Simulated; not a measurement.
HoN:
```
HoN
1.0
    0.00000     2.42722     2.42722
    2.42722     0.00000     2.42722
    2.42722     2.42722     0.00000
Ho N
1 1
Cartesian
  0.00000   0.00000   0.00000
  2.42722   2.42722   2.42722
```
Starting moments (μB, in the order of the atoms Ho N): 4.0 0.0.

Relaxed with r²SCAN. Special points in fractions of this cell's reciprocal vectors: Γ (0.000, 0.000, 0.000); X (0.500, 0.000, 0.500); U (0.625, 0.250, 0.625); K (0.375, 0.375, 0.750); L (0.500, 0.500, 0.500); W (0.500, 0.250, 0.750).

Task: List the band energies nearest the Fermi level at these points for plane-wave PAW r²SCAN.

Result: In eV from the Fermi level; about four levels below and three above (degenerate sets whole), none deeper than 8.9 eV; points with the same levels are listed once.

| k | below | above |
|---|---|---|
| Γ ↑ | -2.98 -2.98 -2.98 -0.02 -0.02 -0.02 | 3.20 3.20 3.20 |
| X ↑ | -3.10 -1.97 -0.49 -0.49 | 0.01 7.29 7.66 |
| U ↑ | -3.10 -2.45 -2.06 -1.57 | 2.55 6.73 7.64 |
| L ↑ | -3.11 -3.11 -2.98 -2.86 -2.86 | 6.02 6.84 6.84 |
| W ↑ | -3.13 -3.13 -2.24 -1.96 -1.96 | 4.25 4.25 7.85 |
| Γ ↓ | -1.18 -1.18 -1.18 -1.05 -1.05 -1.05 | 2.43 2.50 2.50 2.50 |
| X ↓ | -1.71 -1.33 -0.42 -0.42 | 0.37 1.63 2.02 2.02 |
| U ↓ | -1.83 -1.33 -1.19 -0.87 | 1.51 1.60 1.78 |
| L ↓ | -2.75 -2.75 -1.34 -1.34 -1.17 | 1.59 1.70 1.70 |
| W ↓ | -1.89 -1.89 -1.25 -1.25 -0.95 | 1.57 1.57 1.73 |

Space group Fm-3m (rock salt). The workflow started from an entry of the Crystallography Open Database (COD). Its standing as an ambient phase is unchecked. Symmetry was held in the r²SCAN relaxation; whether a distortion lowers the energy is not shown. The final state is ferromagnetic, the only order run, not a proven ground state. The cell computed holds one magnetic atom, so no antiferromagnetic order was within reach. Caveat: open 4f shells can settle in a state that is not the lowest. Other orbital occupations within this spin state were not tried. No Hubbard U is applied. The measured gap is 1.48 eV (optical gap; temperature not stated; as given in Anna Galler, Leonid V Pourovskii, New Journal of Physics (2022), arXiv:2112.11076), which this level misses. The filled states at Γ and the empty ones at X (both ↑) nearly touch without overlapping, which leaves only a tiny gap between them at this level. The Fermi level itself is unsure by some 0.05 eV on such meshes, which shifts all levels together and leaves their differences as they are. Spin–orbit coupling is left out wherever it is not named.

Potentials: the later of the program's two PAW sets.
